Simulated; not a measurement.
# CH₂B (doublet): one geometry, many settings at scale of all distances = 1.277

Aim: run CH₂B (doublet) at one geometry under a spread of methods and options, and see what each costs and gives.

Method: the settings change from run to run; program: unnamed code, Gaussian basis.

18 further runs of the same task are left out: 1 for a known fault of the program, 1 for a mislabelled method, 13 that didn't finish, 3 set aside as unsound or not needed.

**1. The system**

The geometry derives from a PBE0/def2-TZVP stationary point (not a proven minimum). All distances are scaled together.

4 atoms, charge 0, spin multiplicity 2.

Atoms are counted from 1 here; the program's logs count them from 0.

Bond lengths: B1–C2 1.765 Å.

**2. CCSD(T)/cc-pVDZ**

Input file in.yaml:

```yaml
crystal:
  periodic: [false, false, false]
  atoms:
    - {symbol: B, position_ang: [0.000000, 0.000000, 1.055442]}
    - {symbol: C, position_ang: [0.000000, 0.000000, -0.709174]}
    - {symbol: H, position_ang: [0.000000, -1.181427, -1.434957]}
    - {symbol: H, position_ang: [0.000000, 1.181427, -1.434957]}
basis:
  gaussian: {orbitals: cc-pVDZ}
magnetization: {spin_polarized: true, initial_magnetization: 1}
hamiltonian: {xc: {name: B3LYP}}
correlation: {method: ccsd_t, electrons: valence, diis_vectors: 2}
```

Command:

```sh
dft run in.yaml --threads 1 --pin off --events-out ev --progress --plain --max-ram 2393MiB
```

Output, shortened:

```text
Functional definition: B3LYP
  name "B3LYP"
  cite "Stephens, Devlin, Chabalowski & Frisch, J. Phys. Chem. 98, 11623 (1994) doi:10.1021/j100096a001"
  cite "Becke, Phys. Rev. A 38, 3098 (1988) doi:10.1103/PhysRevA.38.3098"
  cite "Lee, Yang & Parr, Phys. Rev. B 37, 785 (1988) doi:10.1103/PhysRevB.37.785"
  cite "Vosko, Wilk & Nusair, Can. J. Phys. 58, 1200 (1980) doi:10.1139/p80-159"
[...]
354 factors; integrals over basis functions are off by at most 9.7e-4 eV
[...]
mean field -1738.90953432 eV, -63.9037467111 hartree, gradient 3.3e-6 eV, S^2 0.755846; 4 other end points of the search recorded, 0 dependent functions left out
2 core orbitals not correlated: weight in the atoms' cores, before any rotation towards them, 1.000 or more for the frozen orbitals, at most 0.000 for the correlated occupied ones
reference -1727.04448705 eV, -63.4677142664 hartree; 5, 4 occupied and 31, 32 virtual orbitals, 354 factors
second order -5.20806453 eV of doubles, -0.22078798 eV of singles
cycle   1  -5.94811182 eV  change   -5.2e-1 eV  update   8.0e-2
[...]
cycle  14  -6.35126830 eV  change    2.0e-6 eV  update   7.8e-6
perturbative correction -0.22889964 eV, -0.0084119064 hartree
Total energy: -1733.62465499 eV, -63.7095309780 hartree
```

Wall time 1.7 s (1 thread of Arm Neoverse V1, shared host).

From the report: ⟨S²⟩ of the determinant 0.756 (pure doublet: 0.75); correlation -6.5802 eV; T1 0.018; largest double amplitude 0.10. The orbitals are Kohn-Sham ones, so correlation energy and T1 don't compare with those on Hartree-Fock orbitals.

**3. BCCD(T) on UHF/cc-pVDZ**

Changes to in.yaml since step 2:

```diff
@@ -10,3 +10,4 @@
 magnetization: {spin_polarized: true, initial_magnetization: 1}
-hamiltonian: {xc: {name: B3LYP}}
-correlation: {method: ccsd_t, electrons: valence, diis_vectors: 2}
+correlation: {method: bccd_t, electrons: outside_noble_gas}
+scf: {lower_state_search: light}
+output: {forces: true}
```

The command is unchanged.

Output, shortened:

```text
Functional definition: HF
  name "HF"
  cite "Fock, Z. Phys. 61, 126 (1930) doi:10.1007/BF01340294"
  parent pbe
[...]
354 factors; integrals over basis functions are off by at most 9.7e-4 eV
[...]
mean field -1727.48638106 eV, -63.4839535716 hartree, gradient 2.9e-6 eV, S^2 1.129737; 17 other end points of the search recorded, 0 dependent functions left out
determinant -1727.48638106 eV, -63.4839535716 hartree, with singles and doubles -1733.39007128 eV, -63.7009101854 hartree
determinant -1726.78847046 eV, -63.4583058300 hartree, with singles and doubles -1732.48526172 eV, -63.6676590475 hartree
determinant -1726.45631110 eV, -63.4460991989 hartree, with singles and doubles -1731.60798087 eV, -63.6354195709 hartree
determinant -1726.15528011 eV, -63.4350365139 hartree, with singles and doubles -1732.41076433 eV, -63.6649213189 hartree
[...]
2 core orbitals not correlated: weight in the atoms' cores, before any rotation towards them, 1.000 or more for the frozen orbitals, at most 0.000 for the correlated occupied ones
reference -1727.48638106 eV, -63.4839535716 hartree; 5, 4 occupied and 31, 32 virtual orbitals, 354 factors
second order -4.59972503 eV of doubles, -0.00000000 eV of singles
cycle   1  -5.99057973 eV  change   -8.7e-2 eV  update   3.1e-2
[...]
cycle  22  -5.94536790 eV  change   -1.7e-7 eV  update   7.5e-8
perturbative correction -0.21646247 eV, -0.0079548491 hartree
[...]
Total energy: -1733.64821143 eV, -63.7103966610 hartree
Atom 0 at     0.000000     0.000000     1.055442 Å, force    -0.000000     0.000001    -2.944003 eV/Å
Atom 1 at     0.000000     0.000000    -0.709174 Å, force    -0.000000    -0.000117    -1.313883 eV/Å
Atom 2 at     0.000000    -1.181427    -1.434957 Å, force    -0.000000     3.850542     2.128978 eV/Å
Atom 3 at     0.000000     1.181427    -1.434957 Å, force     0.000000    -3.850426     2.128908 eV/Å
Dipole moment:     0.000000     0.000002    -0.341786 e Å
```

Wall time 5.5 s (1 thread of Arm Neoverse V1, shared host).

From the report: ⟨S²⟩ of the determinant 1.130 (pure doublet: 0.75); correlation -6.1618 eV; largest double amplitude 0.10.

**4. NEVPT2(5,7)/cc-pVDZ**

Changes to in.yaml since step 3:

```diff
@@ -9,5 +9,3 @@
   gaussian: {orbitals: cc-pVDZ}
-magnetization: {spin_polarized: true, initial_magnetization: 1}
-correlation: {method: bccd_t, electrons: outside_noble_gas}
-scf: {lower_state_search: light}
-output: {forces: true}
+magnetization: {spin_polarized: false, initial_magnetization: 1}
+correlation: {method: sc_nevpt2, electrons: all, active_space: {window: {electrons: 5, orbitals: 7}}}
```

The command is unchanged.

Output, shortened:

```text
Functional definition: HF
  name "HF"
  cite "Fock, Z. Phys. 61, 126 (1930) doi:10.1007/BF01340294"
  parent pbe
[...]
354 factors; integrals over basis functions are off by at most 9.7e-4 eV
[...]
mean field -1727.26378587 eV, -63.4757733493 hartree, gradient 2.4e-6 eV, S^2 0.750000; 7 other end points of the search recorded, 0 dependent functions left out
reference -1727.26378587 eV, -63.4757733493 hartree; 7, 6 occupied and 31, 32 virtual orbitals, 354 factors
state -1729.15237205 eV, -63.5451776112 hartree
state -1729.15237205 eV, -63.5451776112 hartree; corrected -1732.44288020 eV, -63.6661015552 hartree
state -1729.06041909 eV, -63.5417984023 hartree
state -1729.06041909 eV, -63.5417984023 hartree; corrected -1732.39368562 eV, -63.6642936879 hartree
state -1729.15237205 eV, -63.5451776112 hartree; corrected -1732.44288020 eV, -63.6661015552 hartree
state -1729.12373076 eV, -63.5441250632 hartree
state -1729.12373076 eV, -63.5441250632 hartree; corrected -1732.76655907 eV, -63.6779965343 hartree
state -1729.12373076 eV, -63.5441250632 hartree; corrected -1732.76655907 eV, -63.6779965343 hartree
the orbitals are reached from a further start. From the first start the search ends at -1729.15232464 eV, -63.5451758689 hartree
WARN: the results are in doubt because another end's mean lies 0.029 eV lower, and its corrected mean 0.324 eV higher
Total energy: -1732.76655907 eV, -63.6779965343 hartree
In doubt: another end's mean lies 0.029 eV lower, and its corrected mean 0.324 eV higher
```

It took 6.5 s on 1 thread of Arm Neoverse V1, shared host.

From the report: 370 determinants; active occupations 1.95, 1.86, 1.00, 0.07, 0.06, 0.05, 0.00. The program marks this result as in doubt; its last lines say why.

**5. BCCD on ROHF/cc-pVDZ**

Changes to in.yaml since step 4:

```diff
@@ -10,2 +10,4 @@
 magnetization: {spin_polarized: false, initial_magnetization: 1}
-correlation: {method: sc_nevpt2, electrons: all, active_space: {window: {electrons: 5, orbitals: 7}}}
+correlation: {method: bccd, electrons: valence, diis_vectors: 4}
+accuracy: high
+output: {forces: true}
```

Same command.

Output, shortened:

```text
Functional definition: HF
  name "HF"
  cite "Fock, Z. Phys. 61, 126 (1930) doi:10.1007/BF01340294"
  parent pbe
[...]
819 factors; integrals over basis functions are off by at most 2.8e-9 eV
[...]
mean field -1727.26378911 eV, -63.4757734685 hartree, gradient 2.0e-8 eV, S^2 0.750000; 7 other end points of the search recorded, 0 dependent functions left out
[...]
determinant -1727.26378911 eV, -63.4757734685 hartree, with singles and doubles -1733.44090219 eV, -63.7027781870 hartree
determinant -1725.76014456 eV, -63.4205155504 hartree, with singles and doubles -1732.54976447 eV, -63.6700294798 hartree
determinant -1721.94200541 eV, -63.2802015245 hartree, with singles and doubles -1729.24548103 eV, -63.5485993030 hartree
2 core orbitals not correlated: weight in the atoms' cores, before any rotation towards them, 1.000 or more for the frozen orbitals, at most 0.000 for the correlated occupied ones
reference -1727.26378911 eV, -63.4757734685 hartree; 5, 4 occupied and 31, 32 virtual orbitals, 819 factors
second order -4.95090638 eV of doubles, -0.06201608 eV of singles
cycle   1  -6.17144969 eV  change    5.7e-3 eV  update   5.4e-3
[...]
cycle  24  -6.16795229 eV  change  -3.2e-10 eV  update  6.0e-10
[...]
Total energy: -1733.43174140 eV, -63.7024415343 hartree
Atom 0 at     0.000000     0.000000     1.055442 Å, force    -0.000000     0.000000    -3.033574 eV/Å
Atom 1 at     0.000000     0.000000    -0.709174 Å, force     0.000000    -0.000000    -1.357755 eV/Å
Atom 2 at     0.000000    -1.181427    -1.434957 Å, force    -0.000000     3.946217     2.195665 eV/Å
Atom 3 at     0.000000     1.181427    -1.434957 Å, force    -0.000000    -3.946217     2.195665 eV/Å
Dipole moment:     0.000000    -0.000000    -0.336122 e Å
```

Wall time 7.5 s (1 thread of Arm Neoverse V1, shared host).

From the report: correlation -6.1680 eV; largest double amplitude 0.10.

**6. CISD/cc-pVTZ**

Changes to in.yaml since step 5:

```diff
@@ -8,6 +8,5 @@
 basis:
-  gaussian: {orbitals: cc-pVDZ}
+  gaussian: {orbitals: cc-pVTZ}
 magnetization: {spin_polarized: false, initial_magnetization: 1}
-correlation: {method: bccd, electrons: valence, diis_vectors: 4}
+correlation: {active_space: {ras: {orbitals: [4, 1, 81], electrons: 9, max_holes: 2, max_particles: 2}, fixed_orbitals: true}}
 accuracy: high
-output: {forces: true}
```

Same command.

Output:

```text
Functional definition: HF
  name "HF"
  cite "Fock, Z. Phys. 61, 126 (1930) doi:10.1007/BF01340294"
  parent pbe
  exchange = exact_x
  correlation = 0
1453 factors; integrals over basis functions are off by at most 3.2e-9 eV
mean field evaluation 1: about -1726.5114 eV, gradient 1.3e1 eV
mean field evaluation 2: about -1726.5119 eV, gradient 1.3e1 eV
mean field evaluation 4: about -1727.4682 eV, gradient 3.1e0 eV
mean field evaluation 8: about -1727.5266 eV, gradient 1.9e-1 eV
mean field evaluation 16: about -1727.5270 eV, gradient 2.4e-8 eV
mean field evaluation 32: about -1722.2414 eV, gradient 8.2e-2 eV
mean field evaluation 64: about -1726.0457 eV, gradient 6.6e-1 eV
mean field -1727.52698599 eV, -63.4854457752 hartree, gradient 2.4e-8 eV, S^2 0.750000; 7 other end points of the search recorded, 0 dependent functions left out
reference -1727.52698599 eV, -63.4854457752 hartree; 7, 6 occupied and 81, 82 virtual orbitals, 1453 factors
state -1733.98075092 eV, -63.7226172619 hartree
Total energy: -1733.98075092 eV, -63.7226172619 hartree
```

It took 14 s on 1 thread of Arm Neoverse V1, shared host; peak memory 0.34 GiB.

From the report: 74,894 determinants.

**7. The runs in one table**

Where basis and cores are those of an earlier UCCSDT(Q)/cc-pVDZ run (-1733.6989 eV), and the state is the same kind, the miss against it is given. † marks a result that the program doubts.

```tsv
level	correlated	functions	energy (eV)	from UCCSDT(Q) (meV)	time
CCSD(T)/cc-pVDZ (on B3LYP orbitals)	valence	38	-1733.6247	74.2	1.7 s
BCCD(T) on UHF/cc-pVDZ	outside noble gas	38	-1733.6482	50.6	5.5 s
NEVPT2(5,7)/cc-pVDZ †	all	38	-1732.7666		6.5 s
BCCD on ROHF/cc-pVDZ	valence	38	-1733.4317	267.1	7.5 s
CISD/cc-pVTZ	valence	88	-1733.9808		14 s
```

**8. Summary of results**

```
quantity                                       value
    runs                                           5
quickest  CCSD(T)/cc-pVDZ (on B3LYP orbitals), 1.7 s
 slowest                          CISD/cc-pVTZ, 14 s
```

Total energies in different bases, with other cores or another treatment of relativity can't be set against each other. CISD/cc-pVTZ took 8 times as long as CCSD(T)/cc-pVDZ (on B3LYP orbitals); the jobs differ in more than the method. Among the correlated runs with a miss given, it spans +51 to +267 meV. Cores frozen from Kohn-Sham orbitals shift the total energy.
